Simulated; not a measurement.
Question: Te2Pt in space group P-3m1 (No. 164; Te on 2d, Pt on 1a) is relaxed with PBE (plane waves, PAW). What lattice parameters of the conventional cell result?

Answer: a = 4.088 Å, c = 5.394 Å.

Question: Give the free coordinates with the occupied sites.

Answer: In one choice of origin and axes:

```json
[
 {"atom": "Te", "site": "2d", "symmetry": "3m.", "x": "0.3333", "y": "0.6667", "z": "0.2526"},
 {"atom": "Pt", "site": "1a", "symmetry": "-3m.", "x": "0.0000", "y": "0.0000", "z": "0.0000"}
]
```

Question: Is it a metal or does it have a gap at this level?

Answer: No gap at this level.

Measured, for comparison: a (Å) 4.026 [temperature not stated; as given in arXiv:2312.15371] against 4.088; c (Å) 5.221 [temperature not stated; as given in arXiv:2312.15371] against 5.394. The calculation is for a static lattice.

The PBE relaxation kept the symmetry of its start. The run is not spin-polarised. A crystal of weakly bound layers computed without a dispersion correction: the cell and the soft elastic constants depend strongly on that. Spin–orbit coupling is left out wherever it is not named.

Potentials: the later of the program's two PAW sets.
